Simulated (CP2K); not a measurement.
# N2O (nitrous oxide) at AM1, part 2 of 2

CP2K 2026.2. Earlier steps stand in the parts before.

### 3 The doublet cation at the same level

File run.inp:

```
&GLOBAL
    PROJECT_NAME run
    RUN_TYPE ENERGY
    PRINT_LEVEL MEDIUM
&END GLOBAL
&FORCE_EVAL
    METHOD QUICKSTEP
    &DFT
        CHARGE 1
        MULTIPLICITY 2
        LSD T
        # Quickstep
        &QS
            METHOD AM1
            EPS_DEFAULT 1.0E-10
            &SE
                &COULOMB
                    CUTOFF [angstrom] 50
                    RC_RANGE [angstrom] 0
                &END COULOMB
                &EXCHANGE
                    CUTOFF [angstrom] 50
                    RC_RANGE [angstrom] 0
                &END EXCHANGE
            &END SE
        &END QS
        # cluster boundary conditions
        &POISSON
            PERIODIC NONE
            POISSON_SOLVER ANALYTIC
        &END POISSON
        # SCF settings
        &SCF
            SCF_GUESS ATOMIC
            EPS_SCF 1.0E-06
            MAX_SCF 40
            &OT
                MINIMIZER CG
                PRECONDITIONER FULL_ALL
            &END OT
            &OUTER_SCF
                EPS_SCF 1.0E-06
                MAX_SCF 5
            &END OUTER_SCF
        &END SCF
        # extra output
        &PRINT
            &MOMENTS
                PERIODIC F
                REFERENCE COM
                MAX_MOMENT 1
            &END MOMENTS
            &MO_CUBES
                NLUMO 1
                NHOMO -1
                WRITE_CUBE F
            &END MO_CUBES
            &HIRSHFELD OFF
            &END HIRSHFELD
        &END PRINT
    &END DFT
    # atoms, cell and kinds
    &SUBSYS
        &CELL
            ABC 17 18 16.3
            PERIODIC NONE
        &END CELL
        &COORD
            N      7.984100    10.009550     7.980700
            N      8.487400     9.024750     8.145800
            O      9.015900     7.990450     8.319300
        &END COORD
    &END SUBSYS
&END FORCE_EVAL
```

Launch:

```
OMP_NUM_THREADS=1 cp2k.psmp -i run.inp > run.out 2>&1
```

What it wrote:

```text
CP2K| version string:                                       CP2K version 2026.2
 CP2K| Input file name                                                   run.inp

 GLOBAL| Basis set file name                                           BASIS_SET
 GLOBAL| Potential file name                                           POTENTIAL
 GLOBAL| Coordinate file name                                      __STD_INPUT__
 GLOBAL| Method name                                                        CP2K
 GLOBAL| Project name                                                        run
 GLOBAL| Run type                                                         ENERGY
 GLOBAL| FFT library                                                       FFTW3
 GLOBAL| Diagonalization library                                       ScaLAPACK
 GLOBAL| Global print level                                               MEDIUM
 GLOBAL| Total number of message passing processes                             1
 GLOBAL| Number of threads for this process                                    1
 GLOBAL| CPU model name                                            AMD EPYC 9R14

 CELL| Volume [angstrom^3]:                                          4987.800000
 CELL| Vector a [angstrom]:      17.000     0.000     0.000   |a| =    17.000000
 CELL| Vector b [angstrom]:       0.000    18.000     0.000   |b| =    18.000000
 CELL| Vector c [angstrom]:       0.000     0.000    16.300   |c| =    16.300000
 CELL| Angle (b,c), alpha [degree]:                                    90.000000
 CELL| Angle (a,c), beta  [degree]:                                    90.000000
 CELL| Angle (a,b), gamma [degree]:                                    90.000000
 CELL| Numerically orthorhombic:                                             YES
 CELL| Periodicity                                                          NONE

 GENERATE|  Preliminary Number of Bonds generated:                             0
 GENERATE|  Achieved consistency in connectivity generation.

                                   2008 - 2015

 SEMIEMPIRICAL|                             Coulomb Integral cutoff/taper values
 SEMIEMPIRICAL| Cutoff [a.u.]                                             94.486
 SEMIEMPIRICAL| Taper  [a.u.]                                             94.486
 SEMIEMPIRICAL| Range  [a.u.]                                              0.000

 SEMIEMPIRICAL|                            Exchange Integral cutoff/taper values
 SEMIEMPIRICAL| Cutoff [a.u.]                                             94.486
 SEMIEMPIRICAL| Taper  [a.u.]                                             94.486
 SEMIEMPIRICAL| Range  [a.u.]                                              0.000

 ATOMIC KIND INFORMATION

  1. Atomic kind: N                                     Number of atoms:       2

     Orbital Basis Set                                           Nitrogen_STO-6G

       Number of orbital shell sets:                                           2
       Number of orbital shells:                                               2
       Number of primitive Cartesian functions:                               12
       Number of Cartesian basis functions:                                    4
       Number of spherical basis functions:                                    4
       Norm type:                                                              2

     AE Potential information for                                       Nitrogen
       Gaussian exponent of the core charge distribution:               3.555556
       Electronic configuration (s p d ...):                       2   3   0   0

  2. Atomic kind: O                                     Number of atoms:       1

     Orbital Basis Set                                             Oxygen_STO-6G

       Number of orbital shell sets:                                           2
       Number of orbital shells:                                               2
       Number of primitive Cartesian functions:                               12
       Number of Cartesian basis functions:                                    4
       Number of spherical basis functions:                                    4
       Norm type:                                                              2

     AE Potential information for                                         Oxygen
       Gaussian exponent of the core charge distribution:               3.753049
       Electronic configuration (s p d ...):                       2   4   0   0

 MOLECULE KIND INFORMATION

 All atoms are their own molecule, skipping detailed information

 TOTAL NUMBERS AND MAXIMUM NUMBERS

  Total number of            - Atomic kinds:                                   2
                             - Atoms:                                          3
                             - Shell sets:                                     6
                             - Shells:                                         6
                             - Primitive Cartesian functions:                 36
                             - Cartesian basis functions:                     12
                             - Spherical basis functions:                     12

  Maximum angular momentum of the orbital basis functions:                     1

 MODULE QUICKSTEP: ATOMIC COORDINATES IN ANGSTROM

   Atom Kind Element         X             Y             Z       Z(eff)     Mass
      1    1 N     7      7.984100     10.009550      7.980700   5.0000  14.0067
      2    1 N     7      8.487400      9.024750      8.145800   5.0000  14.0067
      3    2 O     8      9.015900      7.990450      8.319300   6.0000  15.9994

 SCF PARAMETERS         Density guess:                                    ATOMIC
                        --------------------------------------------------------
                        max_scf:                                              40
                        max_scf_history:                                       0
                        max_diis:                                              4
                        --------------------------------------------------------
                        eps_scf:                                        1.00E-06
                        eps_scf_history:                                0.00E+00
                        eps_diis:                                       0.00E+00
                        eps_eigval:                                     1.00E-05
                        --------------------------------------------------------
                        level_shift [a.u.]:                             0.000000
                        --------------------------------------------------------
                        Outer loop SCF in use
                        No variables optimised in outer loop
                        eps_scf                                         1.00E-06
                        max_scf                                                5
                        No outer loop optimization
                        step_size                                       5.00E-01

 PW_GRID| Information for grid number                                          1
 PW_GRID| Cutoff [a.u.]                                                      1.0
 PW_GRID| spherical cutoff:                                                   NO
 PW_GRID|   Bounds   1             -7       7                Points:          15
 PW_GRID|   Bounds   2             -7       7                Points:          15
 PW_GRID|   Bounds   3             -7       7                Points:          15
 PW_GRID| Volume element (a.u.^3)   9.973         Volume (a.u.^3)     33659.3432
 PW_GRID| Grid span                                                    FULLSPACE

 POISSON| Solver                                                        ANALYTIC
 POISSON| Periodicity                                                       NONE

 Extrapolation method: initial_guess

 Spin 1

 Number of electrons:                                                          8
 Number of occupied orbitals:                                                  8
 Number of molecular orbitals:                                                 8

 Spin 2

 Number of electrons:                                                          7
 Number of occupied orbitals:                                                  7
 Number of molecular orbitals:                                                 7

 Number of orbital functions:                                                 12
 Number of independent orbital functions:                                     12

 SCF WAVEFUNCTION OPTIMIZATION

  ----------------------------------- OT ---------------------------------------
  Minimizer      : CG                  : conjugate gradient
  Preconditioner : FULL_ALL            : diagonalization, state selective
  Precond_solver : DEFAULT
  Line search    : 2PNT                : 2 energies, one gradient
  stepsize       :    0.15000000                  energy_gap     :    0.08000000
  eps_taylor     :   0.10000E-15                  max_taylor     :             4
  ----------------------------------- OT ---------------------------------------

  Step     Update method      Time    Convergence         Total energy    Change
  ------------------------------------------------------------------------------
     1 OT CG       0.15E+00    0.0     0.26347281       -23.6526504774 -2.37E+01
     - OT LS       0.60E+00    0.0                      -25.4324080050
     2 OT CG       0.60E+00    0.0     0.23868340       -24.0636206116 -4.11E-01
     - OT LS       0.33E+00    0.0                      -24.7186968021
     3 OT CG       0.33E+00    0.0     0.27180694       -25.0915705817 -1.03E+00
     - OT LS       0.18E+00    0.0                      -25.6100864299
     4 OT CG       0.18E+00    0.0     0.13950909       -25.2614650506 -1.70E-01
     - OT LS       0.12E+00    0.0                      -25.4064389795
     5 OT CG       0.12E+00    0.0     0.11770757       -25.4707361973 -2.09E-01
     - OT LS       0.47E+00    0.0                      -25.8672565255
     6 OT CG       0.47E+00    0.0     0.25086022       -25.2243759634  2.46E-01
     - OT LS       0.22E+00    0.0                      -24.8082202310
     7 OT CG       0.22E+00    0.0     0.23932481       -25.8153664448 -5.91E-01
     - OT LS       0.97E-01    0.0                      -25.5083695570
     8 OT CG       0.97E-01    0.0     0.04337704       -26.3671262388 -5.52E-01
     - OT LS       0.87E-01    0.0                      -26.3813268349
[... 55 lines of this table left out ...]
     - OT LS       0.37E+00    0.0                      -26.4554469751
    37 OT CG       0.37E+00    0.0     0.00671733       -26.4554890114 -1.02E-03
     - OT LS       0.30E+00    0.0                      -26.4566234179
    38 OT CG       0.30E+00    0.0     0.00583669       -26.4566718875 -1.18E-03
     - OT LS       0.23E+00    0.0                      -26.4573409394
    39 OT CG       0.23E+00    0.0     0.00549208       -26.4574045595 -7.33E-04
     - OT LS       0.36E+00    0.0                      -26.4582548037
    40 OT CG       0.36E+00    0.0     0.00536585       -26.4583797955 -9.75E-04

  Leaving inner SCF loop after reaching    40 steps.

  Core-core repulsion energy [eV]:                            721.41170311514907
  Core Hamiltonian energy [eV]:                             -1128.26315222532776
  Two-electron integral energy [eV]:                         -626.23535945385333
  Electronic energy [eV]:                                   -1441.38083195225431

  Total energy [eV]:                                         -719.96912883710525

  Atomic reference energy [eV]:                               733.29801526139352
  Heat of formation [kcal/mol]:                               307.37144728623139

  outer SCF iter =    1 RMS gradient =   0.54E-02 energy =        -26.4583797955

  ----------------------------------- OT ---------------------------------------
  Minimizer      : CG                  : conjugate gradient
  Preconditioner : FULL_ALL            : diagonalization, state selective
  Precond_solver : DEFAULT
  Line search    : 2PNT                : 2 energies, one gradient
  stepsize       :    0.15000000                  energy_gap     :    0.08000000
  eps_taylor     :   0.10000E-15                  max_taylor     :             4
  ----------------------------------- OT ---------------------------------------

  Step     Update method      Time    Convergence         Total energy    Change
  ------------------------------------------------------------------------------
     1 OT CG       0.15E+00    0.0     0.01321132       -26.4585603017 -1.81E-04
     - OT LS       0.60E+00    0.0                      -26.4627800590
     2 OT CG       0.60E+00    0.0     0.00414280       -26.4695143968 -1.10E-02
     - OT LS       0.85E+00    0.0                      -26.4707153590
     3 OT CG       0.85E+00    0.0     0.00249793       -26.4708293851 -1.31E-03
     - OT LS       0.79E+00    0.0                      -26.4712665007
     4 OT CG       0.79E+00    0.0     0.00138591       -26.4712696701 -4.40E-04
     - OT LS       0.14E+01    0.0                      -26.4714667189
     5 OT CG       0.14E+01    0.0     0.00065616       -26.4715167938 -2.47E-04
     - OT LS       0.12E+01    0.0                      -26.4715590861
     6 OT CG       0.12E+01    0.0     0.00037748       -26.4715615878 -4.48E-05
     - OT LS       0.97E+00    0.0                      -26.4715735632
     7 OT CG       0.97E+00    0.0     0.00014127       -26.4715740298 -1.24E-05
     - OT LS       0.11E+01    0.0                      -26.4715759512
     8 OT CG       0.11E+01    0.0     0.00004734       -26.4715759713 -1.94E-06
     - OT LS       0.89E+00    0.0                      -26.4715761412
     9 OT CG       0.89E+00    0.0     0.00001792       -26.4715761499 -1.79E-07
     - OT LS       0.60E+00    0.0                      -26.4715761633
    10 OT CG       0.60E+00    0.0     0.00000715       -26.4715761672 -1.74E-08
     - OT LS       0.84E+00    0.0                      -26.4715761708
    11 OT CG       0.84E+00    0.0     0.00000219       -26.4715761711 -3.85E-09
     - OT LS       0.11E+01    0.0                      -26.4715761715
    12 OT CG       0.11E+01    0.0     0.00000074       -26.4715761716 -4.87E-10

  *** SCF run converged in    12 steps ***

  Core-core repulsion energy [eV]:                            721.41170311514907
  Core Hamiltonian energy [eV]:                             -1129.35423765871997
  Two-electron integral energy [eV]:                         -624.77137189779205
  Electronic energy [eV]:                                   -1441.73992360761599

  Total energy [eV]:                                         -720.32822049246681

  Atomic reference energy [eV]:                               733.29801526139352
  Heat of formation [kcal/mol]:                               299.09059633563942

  outer SCF iter =    2 RMS gradient =   0.74E-06 energy =        -26.4715761716
  outer SCF loop converged in   2 iterations or  102 steps

 POPULATION ANALYSIS

 # Atom  Element  Kind  Atomic population (alpha,beta)   Net charge  Spin moment
      1     N        1           2.496716     2.044476     0.458808     0.452240
      2     N        1           2.253970     2.479705     0.266325    -0.225735
      3     O        2           3.249314     2.475819     0.274867     0.773495
 # Total charge and spin         8.000000     7.000000     1.000000

 SE_DIPOLE| Dipole type                                             non-periodic
 SE_DIPOLE| Moment [a.u.]           0.12512710      -0.24486276       0.04106873
 SE_DIPOLE| Moment [Debye]          0.31804133      -0.62237900       0.10438630
 SE_DIPOLE| Derivative [a.u.]       0.00000000       0.00000000       0.00000000

 *** WARNING in qs_scf_post_se.F:140 :: Printing of MO cube files not ***
 *** implemented for Semi-Empirical method.                           ***

 ENERGY| Total FORCE_EVAL ( QS ) energy [hartree]            -26.471576171562894

 MEMORY| Estimated peak process memory [MiB]                                 188

 -------------------------------------------------------------------------------
 ----                             MULTIGRID INFO                            ----
 -------------------------------------------------------------------------------
 total grid count     :           600              cutoff [a.u.]            1.00

 -------------------------------------------------------------------------------
 -                                                                             -
 -                                T I M I N G                                  -
 -                                                                             -
 -------------------------------------------------------------------------------
 SUBROUTINE                       CALLS  ASD         SELF TIME        TOTAL TIME
                                MAXIMUM       AVERAGE  MAXIMUM  AVERAGE  MAXIMUM
 CP2K                                 1  1.0    0.004    0.004    0.974    0.974
 qs_energies                          1  2.0    0.000    0.000    0.966    0.966
 scf_env_do_scf                       1  3.0    0.000    0.000    0.963    0.963
 scf_env_do_scf_inner_loop          102  4.0    0.004    0.004    0.947    0.947
 qs_scf_new_mos                     102  5.0    0.000    0.000    0.879    0.879
 qs_scf_loop_do_ot                  102  6.0    0.000    0.000    0.878    0.878
 ot_scf_mini                        102  7.0    0.001    0.001    0.825    0.825
 dbcsr_multiply_generic            2988 10.1    0.043    0.043    0.759    0.759
 ot_mini                            102  8.0    0.000    0.000    0.441    0.441
 qs_ot_get_derivative               104  9.0    0.000    0.000    0.372    0.372
 make_m2s                          5976 11.1    0.021    0.021    0.356    0.356
 qs_ot_get_p                        208  8.0    0.000    0.000    0.279    0.279
 qs_ot_get_derivative_diag           88 10.0    0.001    0.001    0.236    0.236
 make_images                       5976 12.1    0.065    0.065    0.206    0.206
 multiply_cannon                   2988 11.1    0.112    0.112    0.187    0.187
 -------------------------------------------------------------------------------

 -------------------------------------------------------------------------------
```

Run time: 1.8 s. Hardware: 1 thread of AMD EPYC 9R14 (Zen 4), shared host; peak memory 0.19 GiB.

### 4 Results

This closing draws on all 2 parts.

Level: AM1.

| quantity | value |
| --- | --- |
| singlet N2O: total energy | -26.90261 Eh |
| singlet N2O: dipole moment | 0.67 D |
| singlet N2O: heat of formation | 28.6 kcal/mol |
| doublet cation: total energy | -26.47158 Eh |
| doublet cation: heat of formation | 299.1 kcal/mol |
| vertical ionisation energy (to the doublet cation) | 11.729 eV |

What this shows: Removing an electron at fixed nuclei costs 11.73 eV (1132 kJ/mol). Experiment gives 0.17 D for the dipole moment (NIST CCCBDB), so the computed value is 0.50 D (292 %) too high.
